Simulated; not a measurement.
Data:

TiClO:
```cif
data_Cl2O2Ti2
_chemical_formula_sum 'O2 Cl2 Ti2'
_space_group_name_H-M_alt 'Pmmn :1'
_space_group_IT_number 59
_space_group_name_Hall 'P 2 2ab -1ab'
_cell_length_a 3.18402
_cell_length_b 3.93911
_cell_length_c 7.25761
_cell_angle_alpha 90.000
_cell_angle_beta 90.000
_cell_angle_gamma 90.000
loop_
_space_group_symop_operation_xyz
  'x, y, z'
  '-x, -y, z'
  'x+1/2, -y+1/2, -z'
  '-x+1/2, y+1/2, -z'
  '-x+1/2, -y+1/2, -z'
  'x+1/2, y+1/2, -z'
  '-x, y, z'
  'x, -y, z'
loop_
_atom_site_label
_atom_site_type_symbol
_atom_site_symmetry_multiplicity
_atom_site_Wyckoff_symbol
_atom_site_fract_x
_atom_site_fract_y
_atom_site_fract_z
_atom_site_occupancy
O1 O 2 a 0.00000 0.00000 0.91678 1
Cl1 Cl 2 a 0.00000 0.00000 0.33484 1
Ti1 Ti 2 b 0.50000 0.00000 0.09186 1
```

This is the LDA-relaxed structure.

All from LDA in a plane-wave PAW code, unless another level is named. Predict the electronic character.

metallic (no gap).

Next, the formation energy from the elements (no fitted shifts)?

-2458 meV/atom.

Give the density of states at the Fermi level.

0.52 states/eV per atom (mean over ±0.08 eV).

The workflow started from an entry of the Crystallography Open Database (COD). Whether it is the stable phase at ambient conditions was not checked. The cell was relaxed with LDA under the symmetry of its start; of distortions, only those at the zone centre were tested. No spin polarisation was allowed. A crystal of weakly bound layers computed without a dispersion correction: the cell and the soft elastic constants depend strongly on that. The measured gap is 2.00 eV (optical gap; temperature not stated; as given in L. Pisani, R. Valentí, B. Montanari et al., Physical Review B (2007), arXiv:0710.1230), which this level misses. The references are the lowest solids computed at this level, not always the standard phases (solids in place of the gases).

Potentials: the later of the program's two PAW sets.
